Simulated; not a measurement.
# BSiH (singlet): correlated methods under varied settings, part 2 of 2

Gaussian basis; the settings change from run to run. The steps go on from the part before.

## Step 6: CCSD(T)/def2-SVPD

Input file in.yaml:

```yaml
crystal:
  periodic: [false, false, false]
  atoms:
    - {symbol: Si, position_ang: [0.000000, 0.000000, 0.174230]}
    - {symbol: B, position_ang: [0.000000, 0.000000, -1.864326]}
    - {symbol: H, position_ang: [0.000000, 0.000000, 1.690095]}
basis:
  gaussian: {orbitals: def2-SVPD}
magnetization: {spin_polarized: true, initial_magnetization: 0}
hamiltonian: {xc: {name: r2SCAN}}
correlation: {method: ccsd_t, electrons: valence}
```

Launch:

```console
$ dft run in.yaml --threads 1 --pin off --events-out ev --progress --plain --max-ram 2393MiB
```

Output:

```text
Functional definition: r2SCAN
  name "r2SCAN"
  cite "Furness, Kaplan, Ning, Perdew & Sun, J. Phys. Chem. Lett. 11, 8208 (2020) doi:10.1021/acs.jpclett.0c02405"
  cite "Furness, Kaplan, Ning, Perdew & Sun, J. Phys. Chem. Lett. 11, 9248 (2020) doi:10.1021/acs.jpclett.0c03077"
  parent r2scan
  parameter k0 = 0.174
  parameter k1 = 0.065
  parameter a1 = 4.9479
  exchange = r2scan_x(k0 = k0, k1 = k1, a1 = a1)
  correlation = r2scan_c
508 factors; integrals over basis functions are off by at most 1.1e-3 eV
mean field evaluation 1: about -8556.9045 eV, gradient 1.2e1 eV
mean field evaluation 2: about -8556.9042 eV, gradient 1.2e1 eV
mean field evaluation 4: about -8558.3214 eV, gradient 3.2e0 eV
mean field evaluation 8: about -8558.4142 eV, gradient 8.8e-1 eV
mean field evaluation 16: about -8559.3737 eV, gradient 1.5e-1 eV
mean field evaluation 32: about -8559.3740 eV, gradient 9.4e-3 eV
mean field evaluation 64: about -8558.7359 eV, gradient 1.1e-3 eV
mean field evaluation 96: about -8558.4206 eV, gradient 6.5e-5 eV
mean field evaluation 128: about -8558.4206 eV, gradient 3.0e-6 eV
mean field evaluation 160: about -8559.3735 eV, gradient 6.9e-2 eV
mean field evaluation 192: about -8559.3447 eV, gradient 3.1e-1 eV
mean field evaluation 224: about -8558.7358 eV, gradient 2.8e-2 eV
mean field -8559.37403006 eV, -314.5511938527 hartree, gradient 4.1e-6 eV, S^2 1.015372; 14 other end points of the search recorded, 0 dependent functions left out
6 core orbitals not correlated: weight in the atoms' cores, before any rotation towards them, 1.000 or more for the frozen orbitals, at most 0.000 for the correlated occupied ones
reference -8540.14021846 eV, -313.8443643135 hartree; 4, 4 occupied and 42, 42 virtual orbitals, 508 factors
second order -4.24969342 eV of doubles, -0.21853489 eV of singles
cycle   1  -4.83702556 eV  change   -3.7e-1 eV  update   9.5e-2
cycle   2  -5.09864747 eV  change   -2.6e-1 eV  update   4.0e-2
cycle   3  -5.19861366 eV  change   -1.0e-1 eV  update   2.2e-2
cycle   4  -5.21350014 eV  change   -1.5e-2 eV  update   1.2e-2
cycle   5  -5.21936828 eV  change   -5.9e-3 eV  update   8.3e-3
cycle   6  -5.22747412 eV  change   -8.1e-3 eV  update   6.1e-3
cycle   7  -5.23181918 eV  change   -4.3e-3 eV  update   3.1e-3
cycle   8  -5.23297228 eV  change   -1.2e-3 eV  update   1.3e-3
cycle   9  -5.23283375 eV  change    1.4e-4 eV  update   5.8e-4
cycle  10  -5.23271911 eV  change    1.1e-4 eV  update   2.4e-4
cycle  11  -5.23274599 eV  change   -2.7e-5 eV  update   1.1e-4
cycle  12  -5.23269967 eV  change    4.6e-5 eV  update   4.8e-5
cycle  13  -5.23270658 eV  change   -6.9e-6 eV  update   1.9e-5
cycle  14  -5.23268864 eV  change    1.8e-5 eV  update   9.5e-6
cycle  15  -5.23268482 eV  change    3.8e-6 eV  update   4.2e-6
perturbative correction -0.34593892 eV, -0.0127130209 hartree
WARN: the results are in doubt because among natural orbitals full CI differs from the method by +0.692 eV
Total energy: -8545.71884221 eV, -314.0493749548 hartree
In doubt: among natural orbitals full CI differs from the method by +0.692 eV
```

Wall time 27 s (1 thread of Arm Neoverse V2, shared host).

From the report: ⟨S²⟩ of the determinant 1.015 (pure singlet: 0.00); correlation -5.5786 eV; T1 0.019; largest double amplitude 0.15. The determinant is far from a pure spin state, so its energy mixes those of several spin states (harmless only where they are near-degenerate, as at dissociation). The orbitals are Kohn-Sham ones, so correlation energy and T1 don't compare with those on Hartree-Fock orbitals. Mind the lines of doubt at the end of the log.

## Step 7: CCSDTQ on RHF/STO-3G

Input file in.yaml:

```yaml
crystal:
  periodic: [false, false, false]
  atoms:
    - {symbol: Si, position_ang: [0.000000, 0.000000, 0.174230]}
    - {symbol: B, position_ang: [0.000000, 0.000000, -1.864326]}
    - {symbol: H, position_ang: [0.000000, 0.000000, 1.690095]}
basis:
  gaussian: {orbitals: STO-3G, point_charges: [{charge: 1.00, position_ang: [4.640, 0.009, -0.815]}]}
magnetization: {spin_polarized: false}
hamiltonian: {pseudopotentials: {relativity: scalar}}
correlation: {method: ccsdtq, electrons: all}
scf: {lower_state_search: off}
output: {forces: true}
```

Launched as before.

Output:

```text
Functional definition: HF
  name "HF"
  cite "Fock, Z. Phys. 61, 126 (1930) doi:10.1007/BF01340294"
  parent pbe
  exchange = exact_x
  correlation = 0
these checks for a lower state are left out or cut short: starts, cluster_reference, orbital_swaps, neighbouring_geometries, increment
236 factors; integrals over basis functions are off by at most 2.6e-8 eV
mean field evaluation 1: about -8453.1003 eV, gradient 5.4e0 eV
mean field evaluation 2: about -8453.1073 eV, gradient 5.4e0 eV
mean field evaluation 4: about -8453.3811 eV, gradient 9.4e-1 eV
mean field evaluation 8: about -8453.4036 eV, gradient 8.9e-3 eV
mean field -8453.40360363 eV, -310.6568525107 hartree, gradient 1.2e-6 eV, S^2 0.000000; 0 other end points of the search recorded, 0 dependent functions left out; unrestricted orbitals would lower it
reference -8453.40360363 eV, -310.6568525107 hartree; 10, 10 occupied and 5, 5 virtual orbitals, 236 factors
second order -2.37802332 eV of doubles, -0.00000000 eV of singles
cycle   1  -2.83451051 eV  change   -4.6e-1 eV  update   1.5e-1
cycle   2  -3.27806754 eV  change   -4.4e-1 eV  update   8.1e-2
cycle   3  -3.69914946 eV  change   -4.2e-1 eV  update   5.5e-2
cycle   4  -3.73179801 eV  change   -3.3e-2 eV  update   2.1e-2
cycle   5  -3.76656606 eV  change   -3.5e-2 eV  update   1.2e-2
cycle   6  -3.78899231 eV  change   -2.2e-2 eV  update   8.0e-3
cycle   7  -3.77385090 eV  change    1.5e-2 eV  update   6.2e-3
cycle   8  -3.77252798 eV  change    1.3e-3 eV  update   5.3e-3
cycle   9  -3.78185665 eV  change   -9.3e-3 eV  update   4.9e-3
cycle  10  -3.78686992 eV  change   -5.0e-3 eV  update   4.2e-3
cycle  11  -3.78939834 eV  change   -2.5e-3 eV  update   3.6e-3
cycle  12  -3.79330722 eV  change   -3.9e-3 eV  update   3.4e-3
cycle  13  -3.79258484 eV  change    7.2e-4 eV  update   3.3e-3
cycle  14  -3.79783527 eV  change   -5.3e-3 eV  update   3.1e-3
cycle  15  -3.80373925 eV  change   -5.9e-3 eV  update   2.7e-3
cycle  16  -3.80422943 eV  change   -4.9e-4 eV  update   2.2e-3
cycle  17  -3.80645835 eV  change   -2.2e-3 eV  update   1.6e-3
cycle  18  -3.80517943 eV  change    1.3e-3 eV  update   9.2e-4
cycle  19  -3.80538324 eV  change   -2.0e-4 eV  update   6.5e-4
cycle  20  -3.80554775 eV  change   -1.6e-4 eV  update   5.3e-4
cycle  21  -3.80577833 eV  change   -2.3e-4 eV  update   4.8e-4
cycle  22  -3.80606483 eV  change   -2.9e-4 eV  update   4.3e-4
cycle  23  -3.80634745 eV  change   -2.8e-4 eV  update   4.0e-4
cycle  24  -3.80619562 eV  change    1.5e-4 eV  update   3.3e-4
cycle  25  -3.80607036 eV  change    1.3e-4 eV  update   2.8e-4
cycle  26  -3.80599260 eV  change    7.8e-5 eV  update   2.0e-4
cycle  27  -3.80605845 eV  change   -6.6e-5 eV  update   1.5e-4
cycle  28  -3.80628214 eV  change   -2.2e-4 eV  update   1.2e-4
cycle  29  -3.80640660 eV  change   -1.2e-4 eV  update   8.9e-5
cycle  30  -3.80648588 eV  change   -7.9e-5 eV  update   6.0e-5
cycle  31  -3.80653366 eV  change   -4.8e-5 eV  update   5.0e-5
cycle  32  -3.80656572 eV  change   -3.2e-5 eV  update   3.7e-5
cycle  33  -3.80658680 eV  change   -2.1e-5 eV  update   2.4e-5
cycle  34  -3.80660707 eV  change   -2.0e-5 eV  update   1.6e-5
cycle  35  -3.80661937 eV  change   -1.2e-5 eV  update   9.3e-6
cycle  36  -3.80661798 eV  change    1.4e-6 eV  update   7.0e-6
cycle  37  -3.80661453 eV  change    3.5e-6 eV  update   5.2e-6
cycle  38  -3.80660734 eV  change    7.2e-6 eV  update   4.6e-6
cycle  39  -3.80660190 eV  change    5.4e-6 eV  update   3.9e-6
cycle  40  -3.80660598 eV  change   -4.1e-6 eV  update   3.3e-6
cycle  41  -3.80660909 eV  change   -3.1e-6 eV  update   2.5e-6
cycle  42  -3.80661062 eV  change   -1.5e-6 eV  update   2.0e-6
cycle  43  -3.80661213 eV  change   -1.5e-6 eV  update   1.4e-6
cycle  44  -3.80661224 eV  change   -1.1e-7 eV  update   9.9e-7
cycle  45  -3.80661167 eV  change    5.7e-7 eV  update   5.5e-7
cycle  46  -3.80661094 eV  change    7.3e-7 eV  update   3.3e-7
cycle  47  -3.80661117 eV  change   -2.2e-7 eV  update   2.1e-7
cycle  48  -3.80661123 eV  change   -5.9e-8 eV  update   1.4e-7
cycle  49  -3.80661120 eV  change    2.8e-8 eV  update   1.1e-7
cycle  50  -3.80661114 eV  change    6.0e-8 eV  update   1.2e-7
cycle   1  -3.80661100 eV  update   9.7e-8
cycle   2  -3.80661094 eV  change    5.6e-8 eV  update   7.9e-8
the calculation of the forces begins
Total energy: -8457.21021457 eV, -310.7967428825 hartree
Relativity: scalar
Atom 0 at     0.000000     0.000000     0.174230 Å, force     0.114292     0.000222    -0.603524 eV/Å
Atom 1 at     0.000000     0.000000    -1.864326 Å, force     0.038473     0.000075     0.926225 eV/Å
Atom 2 at     0.000000     0.000000     1.690095 Å, force    -0.122114    -0.000237    -0.272439 eV/Å
Dipole moment:    -0.076129    -0.000148     0.363050 e Å
Checks for a lower state left out: starts, cluster_reference, orbital_swaps, neighbouring_geometries, increment
```

Run time: 67 s. Hardware: 1 thread of Arm Neoverse V2, shared host; peak memory 0.29 GiB.

From the report: correlation -3.8066 eV; T1 0.035; largest double amplitude 0.43.

## Step 8: The runs in one table

 † marks a result that the program doubts.

```tsv
level	correlated	functions	energy (eV)	time
CCSD(T) on RHF/cc-pVTZ-DK	valence	78	-8566.1009	1.9 s
CISDT/STO-3G	all	15	-8444.1551	0.6 s
BCCD(T) on RHF/STO-3G †	outside noble gas	15	-8444.1747	0.57 s
BCCD/def2-SVP (on r2SCAN orbitals, relativity set) †	all	37	-8560.4265	16 s
CCSD(T)/def2-SVPD (on r2SCAN orbitals) †	valence	52	-8545.7188	27 s
CCSDTQ on RHF/STO-3G (beside a point charge, relativity set)	all	15	-8457.2102	67 s
```

## Step 9: Results

This closing draws on all 2 parts.

```
quantity                                                               value
    runs                                                                   6
quickest                                     BCCD(T) on RHF/STO-3G †, 0.57 s
 slowest  CCSDTQ on RHF/STO-3G (beside a point charge, relativity set), 67 s
```

In words: Total energies in different bases, with other cores or another treatment of relativity can't be set against each other. CCSDTQ on RHF/STO-3G (beside a point charge, relativity set) took 117 times as long as BCCD(T) on RHF/STO-3G †; the jobs differ in more than the method.
